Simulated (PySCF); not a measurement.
# C₄H₆O: NMR shifts, electronic excitations and K edges in gas and solvents, part 2 of 2

PySCF 2.14.0. Atoms count from 0. The steps go on from the part before.

### 8 Ultraviolet spectrum: CAM-B3LYP/def2-SVPD

The job: settings as JSON, then the geometry in Å.

```
{"job": {"kind": "uv", "xc": "CAM-B3LYP", "basis": "def2-SVPD", "dynamic": true, "nstates": 6, "ntriplets": 0}, "charge": 0, "multiplicity": 1}
C      0.981842    -0.596631     2.291647
C      1.093551    -0.140664     1.175029
O      1.234971     0.353693    -0.009663
C      0.286902    -0.078889    -0.998515
C     -1.091495     0.477497    -0.742232
H      0.898928    -0.992561     3.284790
H      0.280949    -1.181539    -1.019368
H      0.700998     0.282639    -1.949419
H     -1.479523     0.131916     0.227823
H     -1.784169     0.140551    -1.528011
H     -1.076079     1.577225    -0.739841
```

Level: TDDFT CAM-B3LYP/def2-SVPD, vertical, gas phase, core orbitals frozen in the response.

Standard output:

```text
coarse grid: 9152 points
cycle   1  E = -230.7884749726  dE =  6.623e-01  |g| = 4.643e-01  |ddm| = 6.899e+00
cycle   2  E = -230.7950984773  dE = -6.624e-03  |g| = 4.548e-01  |ddm| = 1.488e+00
cycle   3  E = -230.8339215308  dE = -3.882e-02  |g| = 7.002e-02  |ddm| = 8.459e-01
cycle   4  E = -230.8348697369  dE = -9.482e-04  |g| = 2.968e-02  |ddm| = 1.116e-01
cycle   5  E = -230.8350534294  dE = -1.837e-04  |g| = 1.200e-02  |ddm| = 8.156e-02
cycle   6  E = -230.8350820161  dE = -2.859e-05  |g| = 3.575e-03  |ddm| = 1.636e-02
cycle   7  E = -230.8350851722  dE = -3.156e-06  |g| = 5.029e-04  |ddm| = 9.682e-03
final grid: 88272 points
cycle   8  E = -230.8870925287  dE = -2.365e-05  |g| = 2.792e-03  |ddm| = 7.011e-02
cycle   9  E = -230.8870926670  dE = -1.382e-07  |g| = 2.889e-03  |ddm| = 8.460e-03
cycle  10  E = -230.8870943887  dE = -1.722e-06  |g| = 4.691e-04  |ddm| = 3.306e-03
cycle  11  E = -230.8870944262  dE = -3.743e-08  |g| = 2.066e-04  |ddm| = 6.220e-04
cycle  12  E = -230.8870944360  dE = -9.838e-09  |g| = 7.014e-05  |ddm| = 4.938e-04
cycle  13  E = -230.8870944372  dE = -1.201e-09  |g| = 1.544e-05  |ddm| = 1.304e-04
cycle  14  E = -230.8870944373  dE = -9.845e-11  |g| = 5.028e-06  |ddm| = 3.105e-05
converged SCF energy = -230.8870944373

Static polarisability (au): isotropic 52.353, principal 42.534 45.304 69.221

Singlet excitations
state   eV       nm        f      main configurations
  1   6.2107    199.6   0.00052   H->L+4 0.50, H->L+5 0.14, H->L+1 0.13
  2   6.6004    187.8   0.03168   H->L 0.62, H->L+1 0.20
  3   6.9411    178.6   0.00274   H->L+6 0.28, H-1->L+4 0.24, H->L+5 0.11
  4   7.2186    171.8   0.03288   H-1->L 0.52, H-1->L+1 0.15, H-1->L+6 0.12
  5   7.4318    166.8   0.01398   H-1->L+6 0.46, H-1->L+5 0.14, H-1->L 0.11
  6   7.6936    161.2   0.01285   H->L+1 0.51, H->L+3 0.20, H->L+4 0.19
```

Wall time 19 s (1 thread of Arm Neoverse V1, shared host); peak memory 0.65 GiB.

Frontier orbitals and where they lie:

| orbital | eV | atoms |
| --- | --- | --- |
| HOMO−3 | -11.98 | C3 23 %, O2 22 %, C4 22 % |
| HOMO−2 | -11.52 | C3 25 %, C4 20 %, H6 13 % |
| HOMO−1 | -8.99 | C0 40 %, C1 37 %, O2 14 % |
| HOMO | -8.34 | C0 39 %, C1 28 %, O2 23 % |
| LUMO | 1.23 | C4 20 %, C3 19 %, C0 11 % |
| LUMO+1 | 2.01 | C0 34 %, H5 14 %, H7 12 % |
| LUMO+2 | 2.07 | C4 19 %, O2 16 %, H10 13 % |

With each of the 6 states as a Gaussian band of 0.4 eV half-width at 1/e, the curve within the window shown has maxima at 170 nm (ε 2,100) L/(mol cm). Beyond the last state computed it falls off for lack of states. The curve at chosen wavelengths:

nm, ε (L/mol/cm) and a bar:
```
      155        406 ######
      158        769 ###########
      160       1060 ###############
      163       1508 ######################
      165       1773 #########################
      168       2037 #############################
      171       2087 ##############################
      173       2014 #############################
      176       1832 ##########################
      178       1720 #########################
      181       1618 #######################
      184       1572 #######################
      186       1533 ######################
      189       1412 ####################
      191       1278 ##################
      194       1018 ###############
      197        738 ###########
      199        565 ########
      202        354 #####
      204        248 ###
      207        138 ##
      210         72 #
      212         46 #
      215         22 
      217         14 
      220          6
```

Ground-state properties from the same run:

| property | computed |
| --- | --- |
| dipole moment (D) | 2.15 |
| polarisability (Å³) | 7.76 |
| HOMO–LUMO gap (eV) | 9.57 |
| −ε(HOMO) (eV) | 8.34 |
| C6 with itself (au) | 1154 |

### 9 Ultraviolet spectrum: CAM-B3LYP/def2-SVPD in chloroform

Same as in step 8 but for these lines:

```diff
@@ -1,2 +1,2 @@
-{"job": {"kind": "uv", "xc": "CAM-B3LYP", "basis": "def2-SVPD", "dynamic": true, "nstates": 6, "ntriplets": 0}, "charge": 0, "multiplicity": 1}
+{"job": {"kind": "uv", "xc": "CAM-B3LYP", "basis": "def2-SVPD", "solvent": "chloroform", "nstates": 6, "ntriplets": 0}, "charge": 0, "multiplicity": 1}
 C      0.981842    -0.596631     2.291647
```

Level: TDDFT CAM-B3LYP/def2-SVPD, vertical, IEF-PCM chloroform (non-equilibrium linear response), core orbitals frozen in the response.

Standard output:

```text
coarse grid: 9152 points
cycle   1  E = -230.7949720754  dE =  6.561e-01  |g| = 4.586e-01  |ddm| = 6.920e+00
cycle   2  E = -230.8019858176  dE = -7.014e-03  |g| = 4.436e-01  |ddm| = 1.370e+00
cycle   3  E = -230.8388804580  dE = -3.689e-02  |g| = 6.434e-02  |ddm| = 8.221e-01
cycle   4  E = -230.8397035716  dE = -8.231e-04  |g| = 2.232e-02  |ddm| = 1.339e-01
cycle   5  E = -230.8398130912  dE = -1.095e-04  |g| = 8.332e-03  |ddm| = 6.590e-02
cycle   6  E = -230.8398261840  dE = -1.309e-05  |g| = 3.331e-03  |ddm| = 1.330e-02
cycle   7  E = -230.8398288305  dE = -2.647e-06  |g| = 4.591e-04  |ddm| = 7.451e-03
final grid: 88272 points
cycle   8  E = -230.8918247900  dE = -2.376e-05  |g| = 2.837e-03  |ddm| = 7.110e-02
cycle   9  E = -230.8918248967  dE = -1.067e-07  |g| = 2.969e-03  |ddm| = 8.370e-03
cycle  10  E = -230.8918267016  dE = -1.805e-06  |g| = 4.730e-04  |ddm| = 3.494e-03
cycle  11  E = -230.8918267425  dE = -4.093e-08  |g| = 1.832e-04  |ddm| = 6.283e-04
cycle  12  E = -230.8918267507  dE = -8.139e-09  |g| = 5.374e-05  |ddm| = 4.602e-04
cycle  13  E = -230.8918267514  dE = -7.257e-10  |g| = 1.495e-05  |ddm| = 1.078e-04
converged SCF energy = -230.8918267514

Static polarisability (au): isotropic 63.070, principal 51.913 54.381 82.918

Singlet excitations
state   eV       nm        f      main configurations
  1   6.2613    198.0   0.00023   H->L+3 0.30, H->L+4 0.25, H->L+1 0.21
  2   6.6228    187.2   0.04423   H->L 0.78, H->L+1 0.14
  3   6.9675    177.9   0.00236   H->L+5 0.32, H-1->L+3 0.14, H-1->L+4 0.12
  4   7.2533    170.9   0.04767   H-1->L 0.68, H-1->L+5 0.17, H-1->L+1 0.09
  5   7.4385    166.7   0.01375   H-1->L+5 0.48, H-1->L+6 0.17, H-1->L 0.11
  6   7.8991    157.0   0.01324   H->L+3 0.46, H->L+1 0.29, H->L+2 0.20
```

Wall time 13 s (1 thread of Arm Neoverse V1, shared host); peak memory 0.71 GiB.

This run: HOMO -8.48 eV, LUMO 1.32 eV; lowest singlet 6.26 eV.

### 10 Excited states and response: CAM-B3LYP/def2-SVPD in tetrahydrofuran

Same as in step 9 but for these lines:

```diff
@@ -1,2 +1,2 @@
-{"job": {"kind": "uv", "xc": "CAM-B3LYP", "basis": "def2-SVPD", "solvent": "chloroform", "nstates": 6, "ntriplets": 0}, "charge": 0, "multiplicity": 1}
+{"job": {"kind": "uv", "xc": "CAM-B3LYP", "basis": "def2-SVPD", "solvent": "tetrahydrofuran", "nstates": 6, "ntriplets": 0}, "charge": 0, "multiplicity": 1}
 C      0.981842    -0.596631     2.291647
```

With the program's defaults for keys left out, this is: TDDFT CAM-B3LYP/def2-SVPD, vertical, IEF-PCM tetrahydrofuran (non-equilibrium linear response), core orbitals frozen in the response.

Standard output:

```text
coarse grid: 9152 points
cycle   1  E = -230.7958439250  dE =  6.552e-01  |g| = 4.579e-01  |ddm| = 6.923e+00
cycle   2  E = -230.8029333262  dE = -7.089e-03  |g| = 4.423e-01  |ddm| = 1.357e+00
cycle   3  E = -230.8396019102  dE = -3.667e-02  |g| = 6.369e-02  |ddm| = 8.182e-01
cycle   4  E = -230.8404094271  dE = -8.075e-04  |g| = 2.158e-02  |ddm| = 1.371e-01
cycle   5  E = -230.8405131679  dE = -1.037e-04  |g| = 7.805e-03  |ddm| = 6.395e-02
cycle   6  E = -230.8405245990  dE = -1.143e-05  |g| = 3.244e-03  |ddm| = 1.301e-02
cycle   7  E = -230.8405270985  dE = -2.499e-06  |g| = 4.573e-04  |ddm| = 7.094e-03
final grid: 88272 points
cycle   8  E = -230.8925211793  dE = -2.377e-05  |g| = 2.853e-03  |ddm| = 7.129e-02
cycle   9  E = -230.8925212699  dE = -9.055e-08  |g| = 3.000e-03  |ddm| = 8.383e-03
cycle  10  E = -230.8925231088  dE = -1.839e-06  |g| = 4.755e-04  |ddm| = 3.544e-03
cycle  11  E = -230.8925231508  dE = -4.194e-08  |g| = 1.803e-04  |ddm| = 6.371e-04
cycle  12  E = -230.8925231587  dE = -7.955e-09  |g| = 5.164e-05  |ddm| = 4.567e-04
cycle  13  E = -230.8925231594  dE = -6.751e-10  |g| = 1.496e-05  |ddm| = 1.055e-04
converged SCF energy = -230.8925231594

Static polarisability (au): isotropic 64.925, principal 53.759 55.985 85.031

Singlet excitations
state   eV       nm        f      main configurations
  1   6.2704    197.7   0.00019   H->L+3 0.34, H->L+1 0.23, H->L+4 0.21
  2   6.6279    187.1   0.04380   H->L 0.80, H->L+1 0.12
  3   6.9753    177.7   0.00221   H->L+5 0.34, H-1->L+3 0.16, H-1->L+1 0.10
  4   7.2619    170.7   0.04752   H-1->L 0.70, H-1->L+5 0.17, H-1->L+1 0.08
  5   7.4429    166.6   0.01300   H-1->L+5 0.52, H-1->L+6 0.13, H-1->L 0.11
  6   7.9274    156.4   0.01375   H->L+3 0.46, H->L+1 0.27, H->L+2 0.22
```

Wall time 15 s (1 thread of Arm Neoverse V1, shared host); peak memory 0.71 GiB.

In short: HOMO -8.51 eV, LUMO 1.32 eV; lowest singlet 6.27 eV.

### 11 K-edge absorption: BHandHLYP/aug-pcX-1+pcseg-1

Same as in step 10 but for these lines:

```diff
@@ -1,2 +1,2 @@
-{"job": {"kind": "uv", "xc": "CAM-B3LYP", "basis": "def2-SVPD", "solvent": "tetrahydrofuran", "nstates": 6, "ntriplets": 0}, "charge": 0, "multiplicity": 1}
+{"job": {"kind": "xas", "xc": "BHandHLYP", "basis": {"default": "aug-pcX-1", "H": "pcseg-1"}}, "charge": 0, "multiplicity": 1}
 C      0.981842    -0.596631     2.291647
```

With the program's defaults for keys left out, this is: core-valence-separated TDA BHandHLYP/aug-pcX-1 H:pcseg-1, K edges, non-relativistic, gas phase.

Standard output:

```text
coarse grid: 9152 points
cycle   1  E = -230.9131004175  dE =  7.067e-01  |g| = 4.570e-01  |ddm| = 3.736e+00
cycle   2  E = -230.9284791528  dE = -1.538e-02  |g| = 3.862e-01  |ddm| = 6.997e-01
cycle   3  E = -230.9548852751  dE = -2.641e-02  |g| = 7.900e-02  |ddm| = 3.021e-01
cycle   4  E = -230.9559730560  dE = -1.088e-03  |g| = 4.127e-02  |ddm| = 8.867e-02
cycle   5  E = -230.9563430886  dE = -3.700e-04  |g| = 1.067e-02  |ddm| = 3.299e-02
cycle   6  E = -230.9563639757  dE = -2.089e-05  |g| = 3.144e-03  |ddm| = 1.097e-02
cycle   7  E = -230.9563662795  dE = -2.304e-06  |g| = 4.517e-04  |ddm| = 2.706e-03
final grid: 88272 points
cycle   8  E = -230.9949418074  dE = -6.447e-05  |g| = 2.713e-03  |ddm| = 2.934e-02
cycle   9  E = -230.9949421857  dE = -3.783e-07  |g| = 1.967e-03  |ddm| = 3.874e-03
cycle  10  E = -230.9949429900  dE = -8.043e-07  |g| = 4.340e-04  |ddm| = 1.810e-03
cycle  11  E = -230.9949430158  dE = -2.583e-08  |g| = 2.114e-04  |ddm| = 4.044e-04
cycle  12  E = -230.9949430244  dE = -8.594e-09  |g| = 4.213e-05  |ddm| = 1.613e-04
cycle  13  E = -230.9949430249  dE = -4.623e-10  |g| = 2.012e-05  |ddm| = 4.644e-05
converged SCF energy = -230.9949430249

C K edge
   eV          f      from atoms
  283.821   0.05579   C0
  284.597   0.05025   C0
  285.379   0.06638   C1
  285.526   0.01102   C4
  285.578   0.00488   C0
  285.706   0.07127   C1
  286.262   0.01184   C0
  286.281   0.02609   C4
  286.411   0.02176   C4
  286.672   0.06401   C3
  286.782   0.00602   C0
  286.809   0.01141   C4
  286.876   0.00607   C0
  287.233   0.00182   C0 C1
  287.234   0.00798   C1 C0
  287.282   0.00130   C4
  287.514   0.01293   C3
  287.636   0.00647   C0
  287.674   0.00429   C0
  287.798   0.00944   C4

O K edge
   eV          f      from atoms
  534.604   0.01163   O2
  535.200   0.01628   O2
  535.731   0.01697   O2
  535.872   0.01493   O2
  536.150   0.00909   O2
  536.226   0.00396   O2
  536.498   0.00952   O2
  537.096   0.00078   O2
```

Wall time 11 s (1 thread of Arm Neoverse V1, shared host); peak memory 0.78 GiB.

### 12 Side by side: NMR shifts

Shifts (ppm) of some atoms, chosen among heavy atoms and hydrogens apart, means over like atoms, with basis size and wall time:

| run | C1 | C3 | C0 | C4 | H6 | H5 | O2 | functions | time |
| --- | --- | --- | --- | --- | --- | --- | --- | --- | --- |
| PBE0/pcSseg-1 in chloroform | 93.6 | 74.2 | 30.1 | 15.1 | 3.89 | 1.63 | 65.2 | 115 | 7.8 s |
| PBE0/pcSseg-1 in tetrahydrofuran | 93.9 | 74.4 | 30.2 | 15.1 | 3.91 | 1.67 | 65.8 | 115 | 7.6 s |
| PBE0/pcSseg-1 in water | 94.3 | 74.8 | 30.3 | 15.3 | 3.96 | 1.76 | 66.9 | 115 | 12 s |
| WP04/pcSseg-1 in chloroform | 86.8 | 77.0 | 24.3 | 16.9 | 3.80 | 1.49 | 62.2 | 115 | 6.9 s |
| wB97X-D/pcSseg-1 in chloroform | 94.2 | 74.0 | 30.7 | 15.3 | 3.85 | 1.70 | 57.2 | 115 | 8.3 s |
| measured | 90.9 | – | 26.5 | – | – | – | – | – | – |

Measured: solution, not stated per compound (mostly CDCl3 or CCl4); Pretsch, Buehlmann, Badertscher, Structure Determination of Organic Compounds, 4th ed. (2009).

### 13 Comparing the runs: electronic excitations

Excitations and ground-state properties, with basis size and wall time:

| run | lowest singlet (eV) | brightest (eV) | f | gap (eV) | α (Å³) | μ (D) | functions | time |
| --- | --- | --- | --- | --- | --- | --- | --- | --- |
| CAM-B3LYP/def2-SVPD | 6.21 | 7.22 | 0.033 | 9.57 | 7.76 | 2.15 | 151 | 19 s |
| CAM-B3LYP/def2-SVPD in chloroform | 6.26 | 7.25 | 0.048 | 9.81 | 9.35 | 2.55 | 151 | 13 s |
| CAM-B3LYP/def2-SVPD in tetrahydrofuran | 6.27 | 7.26 | 0.048 | 9.83 | 9.62 | 2.60 | 151 | 15 s |

The continuum's effect on the ground state:

| solvent | ε | polarisation energy (Eh) | μ (D) |
| --- | --- | --- | --- |
| chloroform | 4.71 | -0.0052 | 2.55 |
| tetrahydrofuran | 7.43 | -0.0061 | 2.60 |

### 14 What came out

This closing draws on all 2 parts.

```
                                                                          quantity                                                  value
                                                                       point group                                                     C1
                                              rotational constants (main isotopes)                                  12.24, 3.35, 2.86 GHz
                                13C shifts against TMS (PBE0/pcSseg-1, chloroform)                             93.6, 74.2, 30.1, 15.1 ppm
1H shifts against TMS (PBE0/pcSseg-1, chloroform, means over atoms taken as alike)                                   3.89, 1.63, 1.41 ppm
                                17O shifts against H2O (PBE0/pcSseg-1, chloroform)                                               65.2 ppm
                                          measured, and computed on the same scale                   C1 δ 90.9, 93.6; C0 δ 26.5, 30.1 ppm
                                              lowest singlet (CAM-B3LYP/def2-SVPD)                            6.21 eV (200 nm), f = 0.001
                                          brightest single state of those computed                            state 4, 7.22 eV, f = 0.033
                                                                          C K edge  first line 283.82 eV, strongest 285.71 eV (f = 0.071)
                                                                          O K edge  first line 534.60 eV, strongest 535.73 eV (f = 0.017)
                                     range of the shift of O2 (PBE0/pcSseg-1 runs)                                       65.2 to 66.9 ppm
                                                       range of the lowest singlet                                        6.21 to 6.27 eV
```

Over 6 steps the energy fell by 0.155 eV; of the close pairs, O2–C3 changed most, 1.380 to 1.437 Å. No frequency check was run at this level, so the end point may be a saddle. H6, H7 (mean) (hydrogen on an sp3 CH2 bonded to O) lies farthest downfield among hydrogen, at 3.89 ppm; its carbon carries O, an electronegative neighbour. 2 measured 13C shifts can be compared: mean absolute error 3.2 ppm, mean signed error +3.2 ppm. Vibration and temperature are missing from the calculation, and it holds one conformer, so part of the miss against the measured shifts is not the functional's. The lowest singlet, at 6.21 eV, is HOMO→LUMO+4 0.50, HOMO→LUMO+5 0.14 and is dark; of the 6 states computed, the strongest absorption comes from state 4 at 7.22 eV. At the O edge the strongest single line lifts a 1s electron of O2 into several orbitals, led by LUMO+6 (weight 0.27), 1.1 eV above the first line. Absolute edge energies from this method are off by several eV; spacings are better. The lowest singlet runs from 6.21 eV (CAM-B3LYP/def2-SVPD) to 6.27 eV (CAM-B3LYP/def2-SVPD in tetrahydrofuran), while the orbital gap spans 9.57 to 9.83 eV. The lowest state need not be the same one in every run. The continuum holds electrostatics alone: no hydrogen bonds to the solvent, and the gas-phase geometry is kept.
